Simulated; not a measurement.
**AlMgH (singlet): correlated methods under varied settings at distance Al1–Mg2 = 5.293 Å**

What do other methods and options give for AlMgH (singlet) at this geometry, and how long do they take?

Computed with an electronic-structure code, Gaussian basis. Level: the settings change from run to run.

15 further runs of the same task are left out: 1 for a mislabelled method, 8 that didn't finish, 6 set aside as unsound or not needed.

## Step 1: What is computed

The geometry derives from a PBE0/def2-TZVP stationary point (not a proven minimum). One bond is set to the value named and the two fragments are kept rigid.

3 atoms, charge 0, spin multiplicity 1.

Atoms are counted from 1 here; the program's logs count them from 0.

Bond lengths: Al1–H3 1.697 Å.

## Step 2: CCSDT(Q)/B on UHF/STO-3G

File in.yaml:

```yaml
crystal:
  periodic: [false, false, false]
  atoms:
    - {symbol: Al, position_ang: [0.000000, -0.551693, 1.993586]}
    - {symbol: Mg, position_ang: [0.000000, -0.447779, -3.298394]}
    - {symbol: H, position_ang: [0.000000, 0.999472, 1.304808]}
basis:
  gaussian: {orbitals: STO-3G}
magnetization: {spin_polarized: true, initial_magnetization: 0}
correlation: {method: ccsdt_q_b, electrons: valence}
scf: {lower_state_search: off}
output: {forces: true}
```

On the command line:

```
> dft run in.yaml --threads 1 --pin off --events-out ev --progress --plain --max-ram 2393MiB
```

Output:

```text
Functional definition: HF
  name "HF"
  cite "Fock, Z. Phys. 61, 126 (1930) doi:10.1007/BF01340294"
  parent pbe
  exchange = exact_x
  correlation = 0
these checks for a lower state are left out or cut short: starts, cluster_reference, orbital_swaps, neighbouring_geometries, increment
275 factors; integrals over basis functions are off by at most 1.7e-7 eV
mean field evaluation 1: about -11877.0307 eV, gradient 7.5e0 eV
mean field evaluation 2: about -11877.0361 eV, gradient 7.5e0 eV
mean field evaluation 4: about -11877.7615 eV, gradient 1.6e-1 eV
mean field evaluation 8: about -11877.7605 eV, gradient 1.2e-7 eV
mean field -11877.76052714 eV, -436.4996483370 hartree, gradient 3.0e-7 eV, S^2 0.000000; 0 other end points of the search recorded, 0 dependent functions left out
6 core orbitals not correlated, not the lowest: weight in the atoms' cores, before any rotation towards them, 1.000 or more for the frozen orbitals, at most 0.000 for the correlated occupied ones
reference -11877.76052714 eV, -436.4996483370 hartree; 7, 7 occupied and 6, 6 virtual orbitals, 275 factors
second order -1.76169421 eV of doubles, -0.00000000 eV of singles
cycle   1  -2.27072527 eV  change   -5.1e-1 eV  update   8.3e-2
cycle   2  -2.68555808 eV  change   -4.1e-1 eV  update   3.6e-2
cycle   3  -2.68004396 eV  change    5.5e-3 eV  update   5.4e-3
cycle   4  -2.67852376 eV  change    1.5e-3 eV  update   1.2e-3
cycle   5  -2.67937817 eV  change   -8.5e-4 eV  update   3.0e-4
cycle   6  -2.67903115 eV  change    3.5e-4 eV  update   5.5e-5
cycle   7  -2.67907370 eV  change   -4.3e-5 eV  update   2.1e-5
cycle   8  -2.67910956 eV  change   -3.6e-5 eV  update   1.1e-5
cycle   9  -2.67908798 eV  change    2.2e-5 eV  update   2.7e-6
cycle  10  -2.67908854 eV  change   -5.7e-7 eV  update   4.7e-7
perturbative correction -0.00152430 eV, -0.0000560170 hartree
the calculation of the forces begins
Total energy: -11880.44113998 eV, -436.5981590421 hartree
Atom 0 at     0.000000    -0.551693     1.993586 Å, force     0.000000     1.541122    -0.685818 eV/Å
Atom 1 at     0.000000    -0.447779    -3.298394 Å, force     0.000000     0.000093     0.001904 eV/Å
Atom 2 at     0.000000     0.999472     1.304808 Å, force    -0.000000    -1.541216     0.683914 eV/Å
Dipole moment:    -0.000000    -0.274741     0.124033 e Å
Checks for a lower state left out: starts, cluster_reference, orbital_swaps, neighbouring_geometries, increment
```

It took 9 s on 1 thread of Intel Xeon Platinum 8488C, shared host; peak memory 0.29 GiB.

From the report: ⟨S²⟩ of the determinant 0.000 (pure singlet: 0.00); correlation -2.6806 eV; T1 0.007; largest double amplitude 0.13.

## Step 3: NEVPT2(4,8)/6-31G*

File in.yaml:

```yaml
crystal:
  periodic: [false, false, false]
  atoms:
    - {symbol: Al, position_ang: [0.000000, -0.551693, 1.993586]}
    - {symbol: Mg, position_ang: [0.000000, -0.447779, -3.298394]}
    - {symbol: H, position_ang: [0.000000, 0.999472, 1.304808]}
basis:
  gaussian: {orbitals: "6-31G*"}
hamiltonian: {pseudopotentials: {relativity: none}}
correlation: {method: sc_nevpt2, electrons: valence, active_space: {window: {electrons: 4, orbitals: 8}}}
scf: {lower_state_search: full}
```

The command is unchanged.

Output:

```text
Functional definition: HF
  name "HF"
  cite "Fock, Z. Phys. 61, 126 (1930) doi:10.1007/BF01340294"
  parent pbe
  exchange = exact_x
  correlation = 0
334 factors; integrals over basis functions are off by at most 6.9e-4 eV
mean field evaluation 1: about -12028.0587 eV, gradient 6.2e0 eV
mean field evaluation 2: about -12028.0602 eV, gradient 6.2e0 eV
mean field evaluation 4: about -12028.3363 eV, gradient 3.5e-1 eV
mean field evaluation 8: about -12028.3376 eV, gradient 1.9e-4 eV
mean field evaluation 16: about -12028.3376 eV, gradient 3.4e-3 eV
mean field -12028.33757965 eV, -442.0332529520 hartree, gradient 1.2e-6 eV, S^2 0.000000; 1 other end points of the search recorded, 0 dependent functions left out; unrestricted orbitals would lower it
reference -12028.33757965 eV, -442.0332529520 hartree; 13, 13 occupied and 27, 27 virtual orbitals, 334 factors
state -12030.09435671 eV, -442.0978133183 hartree
state -12030.09435671 eV, -442.0978133183 hartree; corrected -12030.82566612 eV, -442.1246884433 hartree
Total energy: -12030.82566612 eV, -442.1246884433 hartree
```

It took 1.2 s on 1 thread of Intel Xeon Platinum 8488C, shared host.

From the report: 400 determinants; active occupations 1.88, 1.85, 0.06, 0.06, 0.05, 0.05, 0.05, 0.01.

## Step 4: MRCISD+Q(relaxed)(8,5)/6-31G

File in.yaml:

```yaml
crystal:
  periodic: [false, false, false]
  atoms:
    - {symbol: Al, position_ang: [0.000000, -0.551693, 1.993586]}
    - {symbol: Mg, position_ang: [0.000000, -0.447779, -3.298394]}
    - {symbol: H, position_ang: [0.000000, 0.999472, 1.304808]}
basis:
  gaussian: {orbitals: 6-31G}
correlation: {method: fic_mrcisd_q_relaxed, electrons: all, active_space: {window: {electrons: 8, orbitals: 5}}}
```

The command is unchanged.

Output:

```text
Functional definition: HF
  name "HF"
  cite "Fock, Z. Phys. 61, 126 (1930) doi:10.1007/BF01340294"
  parent pbe
  exchange = exact_x
  correlation = 0
302 factors; integrals over basis functions are off by at most 1.5e-4 eV
mean field evaluation 1: about -12027.8026 eV, gradient 5.3e0 eV
mean field evaluation 2: about -12027.8030 eV, gradient 5.3e0 eV
mean field evaluation 4: about -12028.0299 eV, gradient 3.0e-1 eV
mean field evaluation 8: about -12028.0306 eV, gradient 1.2e-4 eV
mean field evaluation 16: about -12028.0306 eV, gradient 1.9e-2 eV
mean field -12028.03056958 eV, -442.0219705401 hartree, gradient 1.6e-6 eV, S^2 0.000000; 1 other end points of the search recorded, 0 dependent functions left out
reference -12028.03056958 eV, -442.0219705401 hartree; 13, 13 occupied and 15, 15 virtual orbitals, 302 factors
state -12028.46692109 eV, -442.0380061623 hartree
contracted CI cycle   1: correlation 0.00000000 eV, 0.0000000000 hartree, residual 7.50e0 eV
contracted CI cycle   2: correlation -1.56570803 eV, -0.0575387089 hartree, residual 3.77e0 eV
contracted CI cycle   3: correlation -1.74202016 eV, -0.0640180601 hartree, residual 1.09e0 eV
contracted CI cycle   4: correlation -1.76473631 eV, -0.0648528634 hartree, residual 5.57e-1 eV
contracted CI cycle   5: correlation -1.77110465 eV, -0.0650868955 hartree, residual 2.38e-1 eV
contracted CI cycle   6: correlation -1.77220914 eV, -0.0651274845 hartree, residual 1.05e-1 eV
contracted CI cycle   7: correlation -1.77245488 eV, -0.0651365155 hartree, residual 5.24e-2 eV
contracted CI cycle   8: correlation -1.77250183 eV, -0.0651382407 hartree, residual 1.87e-2 eV
contracted CI cycle   9: correlation -1.77250876 eV, -0.0651384955 hartree, residual 8.10e-3 eV
contracted CI cycle  10: correlation -1.77250985 eV, -0.0651385357 hartree, residual 2.85e-3 eV
contracted CI cycle  11: correlation -1.77250999 eV, -0.0651385406 hartree, residual 1.15e-3 eV
state -12028.46692109 eV, -442.0380061623 hartree; corrected -12030.44622703 eV, -442.1107443139 hartree
state -12028.36390534 eV, -442.0342204035 hartree
contracted CI cycle   1: correlation 0.00000000 eV, 0.0000000000 hartree, residual 8.14e0 eV
contracted CI cycle   2: correlation -1.72094901 eV, -0.0632437095 hartree, residual 4.04e0 eV
contracted CI cycle   3: correlation -1.84075745 eV, -0.0676465887 hartree, residual 1.60e0 eV
contracted CI cycle   4: correlation -1.85688936 eV, -0.0682394252 hartree, residual 7.45e-1 eV
contracted CI cycle   5: correlation -1.85961639 eV, -0.0683396420 hartree, residual 2.03e-1 eV
contracted CI cycle   6: correlation -1.86020917 eV, -0.0683614262 hartree, residual 1.15e-1 eV
contracted CI cycle   7: correlation -1.86028180 eV, -0.0683640951 hartree, residual 7.00e-2 eV
contracted CI cycle   8: correlation -1.86030150 eV, -0.0683648193 hartree, residual 2.26e-2 eV
contracted CI cycle   9: correlation -1.86030469 eV, -0.0683649363 hartree, residual 1.16e-2 eV
contracted CI cycle  10: correlation -1.86030509 eV, -0.0683649510 hartree, residual 3.96e-3 eV
contracted CI cycle  11: correlation -1.86030513 eV, -0.0683649525 hartree, residual 9.60e-4 eV
state -12028.36390534 eV, -442.0342204035 hartree; corrected -12030.42721111 eV, -442.1100454919 hartree
state -12028.46692109 eV, -442.0380061623 hartree; corrected -12030.44622703 eV, -442.1107443139 hartree
WARN: 2 active orbitals are nearly empty or full. The corrections depend on them more than the energy does, and are more stable in an active space without them
Total energy: -12030.44622703 eV, -442.1107443139 hartree
```

It took 2 s on 1 thread of Intel Xeon Platinum 8488C, shared host.

From the report: 25 determinants; active occupations 2.00, 2.00, 2.00, 1.97, 0.03. The report marks this result as in doubt.

## Step 5: CCSD(T) on RHF/cc-pVTZ

File in.yaml:

```yaml
crystal:
  periodic: [false, false, false]
  atoms:
    - {symbol: Al, position_ang: [0.000000, -0.551693, 1.993586]}
    - {symbol: Mg, position_ang: [0.000000, -0.447779, -3.298394]}
    - {symbol: H, position_ang: [0.000000, 0.999472, 1.304808]}
basis:
  gaussian: {orbitals: cc-pVTZ}
magnetization: {spin_polarized: false}
correlation: {method: ccsd_t, electrons: outside_noble_gas}
accuracy: high
output: {forces: true}
```

Same command.

Output:

```text
Functional definition: HF
  name "HF"
  cite "Fock, Z. Phys. 61, 126 (1930) doi:10.1007/BF01340294"
  parent pbe
  exchange = exact_x
  correlation = 0
1124 factors; integrals over basis functions are off by at most 3.3e-9 eV
mean field evaluation 1: about -12029.1395 eV, gradient 6.8e0 eV
mean field evaluation 2: about -12029.1408 eV, gradient 6.8e0 eV
mean field evaluation 4: about -12029.4668 eV, gradient 4.7e-1 eV
mean field evaluation 8: about -12029.4687 eV, gradient 3.5e-4 eV
mean field evaluation 16: about -12029.4666 eV, gradient 4.8e-1 eV
mean field evaluation 32: about -12021.9729 eV, gradient 7.1e0 eV
mean field evaluation 64: about -12013.7066 eV, gradient 6.1e0 eV
mean field -12029.46872416 eV, -442.0748217459 hartree, gradient 5.0e-8 eV, S^2 0.000000; 1 other end points of the search recorded, 0 dependent functions left out; unrestricted orbitals would lower it
10 core orbitals not correlated: weight in the atoms' cores, before any rotation towards them, 1.000 or more for the frozen orbitals, at most 0.000 for the correlated occupied ones
reference -12029.46872416 eV, -442.0748217459 hartree; 3, 3 occupied and 69, 69 virtual orbitals, 1124 factors
second order -2.34611835 eV of doubles, -0.00000000 eV of singles
cycle   1  -2.83856566 eV  change   -4.9e-1 eV  update   8.7e-2
cycle   2  -3.15954139 eV  change   -3.2e-1 eV  update   4.2e-2
cycle   3  -3.17302131 eV  change   -1.3e-2 eV  update   8.8e-3
cycle   4  -3.17498176 eV  change   -2.0e-3 eV  update   2.1e-3
cycle   5  -3.17468653 eV  change    3.0e-4 eV  update   7.8e-4
cycle   6  -3.17442636 eV  change    2.6e-4 eV  update   3.5e-4
cycle   7  -3.17446398 eV  change   -3.8e-5 eV  update   1.4e-4
cycle   8  -3.17454735 eV  change   -8.3e-5 eV  update   3.8e-5
cycle   9  -3.17453735 eV  change    1.0e-5 eV  update   1.2e-5
cycle  10  -3.17453181 eV  change    5.5e-6 eV  update   4.3e-6
cycle  11  -3.17453216 eV  change   -3.5e-7 eV  update   1.6e-6
cycle  12  -3.17453241 eV  change   -2.6e-7 eV  update   5.9e-7
cycle  13  -3.17453288 eV  change   -4.6e-7 eV  update   2.7e-7
cycle  14  -3.17453307 eV  change   -1.9e-7 eV  update   1.5e-7
cycle  15  -3.17453302 eV  change    4.6e-8 eV  update   8.6e-8
cycle  16  -3.17453297 eV  change    4.8e-8 eV  update   5.4e-8
cycle  17  -3.17453295 eV  change    2.1e-8 eV  update   3.8e-8
cycle  18  -3.17453293 eV  change    2.7e-8 eV  update   3.0e-8
cycle  19  -3.17453269 eV  change    2.4e-7 eV  update   1.4e-7
cycle  20  -3.17453263 eV  change    6.1e-8 eV  update   5.2e-8
cycle  21  -3.17453258 eV  change    4.6e-8 eV  update   2.3e-8
cycle  22  -3.17453257 eV  change    1.7e-8 eV  update   9.7e-9
cycle  23  -3.17453256 eV  change    3.4e-9 eV  update   4.1e-9
cycle  24  -3.17453256 eV  change  -1.1e-10 eV  update   1.9e-9
cycle  25  -3.17453256 eV  change  -4.0e-10 eV  update   1.0e-9
cycle  26  -3.17453256 eV  change  -2.6e-10 eV  update  6.5e-10
perturbative correction -0.04346079 eV, -0.0015971547 hartree
the calculation of the forces begins
Total energy: -12032.68671751 eV, -442.1930808206 hartree
Atom 0 at     0.000000    -0.551693     1.993586 Å, force     0.000000     0.338791    -0.170594 eV/Å
Atom 1 at     0.000000    -0.447779    -3.298394 Å, force    -0.000000    -0.000602     0.019689 eV/Å
Atom 2 at     0.000000     0.999472     1.304808 Å, force    -0.000000    -0.338189     0.150905 eV/Å
Dipole moment:     0.000000    -0.020561    -0.008851 e Å
```

It took 12 s on 1 thread of Intel Xeon Platinum 8488C, shared host; peak memory 0.41 GiB.

From the report: correlation -3.2180 eV; T1 0.014; largest double amplitude 0.09.

## Step 6: CCSDT(Q)/B on UHF/6-31++G**

File in.yaml:

```yaml
crystal:
  periodic: [false, false, false]
  atoms:
    - {symbol: Al, position_ang: [0.000000, -0.551693, 1.993586]}
    - {symbol: Mg, position_ang: [0.000000, -0.447779, -3.298394]}
    - {symbol: H, position_ang: [0.000000, 0.999472, 1.304808]}
basis:
  gaussian: {orbitals: "6-31++G**"}
magnetization: {spin_polarized: true, initial_magnetization: 0}
correlation: {method: ccsdt_q_b, electrons: outside_noble_gas}
```

The command is unchanged.

Output:

```text
Functional definition: HF
  name "HF"
  cite "Fock, Z. Phys. 61, 126 (1930) doi:10.1007/BF01340294"
  parent pbe
  exchange = exact_x
  correlation = 0
770 factors; integrals over basis functions are off by at most 2.3e-7 eV
mean field evaluation 1: about -12028.0312 eV, gradient 4.9e0 eV
mean field evaluation 2: about -12028.0390 eV, gradient 4.9e0 eV
mean field evaluation 4: about -12028.3931 eV, gradient 3.3e-1 eV
mean field evaluation 8: about -12028.3960 eV, gradient 1.6e-3 eV
mean field evaluation 16: about -12028.3921 eV, gradient 3.3e-1 eV
mean field evaluation 32: about -12028.3983 eV, gradient 1.3e-3 eV
mean field evaluation 64: about -12028.3979 eV, gradient 2.5e-2 eV
mean field evaluation 96: about -12028.3960 eV, gradient 2.7e-6 eV
mean field evaluation 128: about -12028.3826 eV, gradient 2.7e-1 eV
mean field evaluation 160: about -12028.3978 eV, gradient 3.3e-2 eV
mean field evaluation 192: about -12023.3158 eV, gradient 2.8e0 eV
mean field evaluation 224: about -12026.3910 eV, gradient 9.2e-4 eV
mean field evaluation 256: about -12025.2743 eV, gradient 2.4e0 eV
mean field evaluation 288: about -12025.3731 eV, gradient 4.3e-3 eV
mean field evaluation 320: about -12025.2439 eV, gradient 1.2e-2 eV
mean field evaluation 352: about -12026.3977 eV, gradient 7.6e-4 eV
mean field evaluation 384: about -12025.3015 eV, gradient 6.1e-3 eV
mean field evaluation 416: about -12023.2867 eV, gradient 6.6e0 eV
mean field evaluation 448: about -12026.3977 eV, gradient 7.8e-4 eV
mean field evaluation 480: about -12025.3682 eV, gradient 5.2e-1 eV
mean field evaluation 512: about -12025.3727 eV, gradient 1.2e-3 eV
mean field evaluation 544: about -12025.2410 eV, gradient 4.1e-4 eV
mean field -12028.39832258 eV, -442.0354852135 hartree, gradient 3.9e-6 eV, S^2 0.070712; 19 other end points of the search recorded, 0 dependent functions left out
determinant -12028.39832258 eV, -442.0354852135 hartree, with singles and doubles -12031.18137251 eV, -442.1377604123 hartree
determinant -12028.39814828 eV, -442.0354788083 hartree, with singles and doubles -12031.18132184 eV, -442.1377585502 hartree
determinant -12026.39772092 eV, -441.9619644587 hartree, with singles and doubles -12028.91429540 eV, -442.0544468648 hartree
determinant -12026.39103089 eV, -441.9617186047 hartree, with singles and doubles -12028.90679929 eV, -442.0541713881 hartree
determinant -12026.39102920 eV, -441.9617185423 hartree, with singles and doubles -12028.90684716 eV, -442.0541731472 hartree
determinant -12025.37315621 eV, -441.9243124002 hartree, with singles and doubles -12028.43363572 eV, -442.0367829474 hartree
determinant -12025.37267713 eV, -441.9242947942 hartree, with singles and doubles -12028.42911072 eV, -442.0366166567 hartree
determinant -12025.30144378 eV, -441.9216770169 hartree, with singles and doubles -12028.45965853 eV, -442.0377392681 hartree
determinant -12025.24321836 eV, -441.9195372720 hartree, with singles and doubles -12028.42524280 eV, -442.0364745133 hartree
determinant -12025.24098480 eV, -441.9194551904 hartree, with singles and doubles -12028.42610206 eV, -442.0365060906 hartree
determinant -12028.39832258 eV, -442.0354852135 hartree, with singles and doubles -12031.18324432 eV, -442.1378291997 hartree
determinant -12028.39814828 eV, -442.0354788083 hartree, with singles and doubles -12031.18326912 eV, -442.1378301112 hartree
10 core orbitals not correlated: weight in the atoms' cores, before any rotation towards them, 1.000 or more for the frozen orbitals, at most 0.000 for the correlated occupied ones
reference -12028.39814828 eV, -442.0354788083 hartree; 3, 3 occupied and 39, 39 virtual orbitals, 770 factors
second order -1.89853895 eV of doubles, -0.00000000 eV of singles
cycle   1  -2.40093033 eV  change   -5.0e-1 eV  update   9.2e-2
cycle   2  -2.76069784 eV  change   -3.6e-1 eV  update   5.0e-2
cycle   3  -2.79582639 eV  change   -3.5e-2 eV  update   2.0e-2
cycle   4  -2.81613233 eV  change   -2.0e-2 eV  update   1.2e-2
cycle   5  -2.81952813 eV  change   -3.4e-3 eV  update   6.8e-3
cycle   6  -2.81890108 eV  change    6.3e-4 eV  update   2.9e-3
cycle   7  -2.82078089 eV  change   -1.9e-3 eV  update   1.2e-3
cycle   8  -2.82148199 eV  change   -7.0e-4 eV  update   4.8e-4
cycle   9  -2.82109372 eV  change    3.9e-4 eV  update   1.9e-4
cycle  10  -2.82100542 eV  change    8.8e-5 eV  update   7.7e-5
cycle  11  -2.82098882 eV  change    1.7e-5 eV  update   3.6e-5
cycle  12  -2.82100225 eV  change   -1.3e-5 eV  update   1.7e-5
cycle  13  -2.82101849 eV  change   -1.6e-5 eV  update   6.5e-6
cycle  14  -2.82101928 eV  change   -7.9e-7 eV  update   2.3e-6
cycle  15  -2.82101769 eV  change    1.6e-6 eV  update   1.1e-6
cycle  16  -2.82101700 eV  change    6.9e-7 eV  update   5.7e-7
perturbative correction -0.00092751 eV, -0.0000340854 hartree
Total energy: -12031.22009279 eV, -442.1391833562 hartree
```

Wall time 22 s (1 thread of Intel Xeon Platinum 8488C, shared host).

From the report: ⟨S²⟩ of the determinant 0.068 (pure singlet: 0.00); correlation -2.8219 eV; T1 0.049; largest double amplitude 0.08.

## Step 7: All runs side by side

 † marks a result that the program doubts.

```
                         level         correlated  functions  energy (eV)   time
      CCSDT(Q)/B on UHF/STO-3G            valence         19  -11880.4411    9 s
            NEVPT2(4,8)/6-31G*            valence         40  -12030.8257  1.2 s
MRCISD+Q(relaxed)(8,5)/6-31G †                all         28  -12030.4462    2 s
        CCSD(T) on RHF/cc-pVTZ  outside noble gas         82  -12032.6867   12 s
   CCSDT(Q)/B on UHF/6-31++G**  outside noble gas         52  -12031.2201   22 s
```

## Step 8: Summary of results

| quantity | value |
| --- | --- |
| runs | 5 |
| quickest | NEVPT2(4,8)/6-31G*, 1.2 s |
| slowest | CCSDT(Q)/B on UHF/6-31++G**, 22 s |

Total energies in different bases, with other cores or another treatment of relativity can't be set against each other. CCSDT(Q)/B on UHF/6-31++G** took 19 times as long as NEVPT2(4,8)/6-31G*; the jobs differ in more than the method.
